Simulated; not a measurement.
### Question
InAs (zinc blende, F-43m) is relaxed with the unnamed program at the PBEsol level (PAW). What lattice parameters of the conventional cell result?

### Answer
a = 6.087 Å.

### Question
Is it a metal or does it have a gap at this level?

### Answer
No gap at this level.

Measured, for comparison: gap (eV) 0.44 [E0, Γ; static lattice; as given in arXiv:2302.06325] against 0.00; a (Å) 6.047 [static lattice; 0 K; as given in Daniel Mejia-Rodriguez, S. B. Trickey, Physical review. B. (2018), arXiv:1807.09216] against 6.087. The calculation is for a static lattice.

The cell was relaxed with PBEsol under the symmetry of its start; phonons on a q-mesh show no instability. Spin–orbit coupling is left out wherever it is not named.

Potentials: the earlier of the program's two PAW sets. The files were generated under PBE; for other functionals the program regenerates the frozen cores, and for LDA and PBEsol the local potential too.
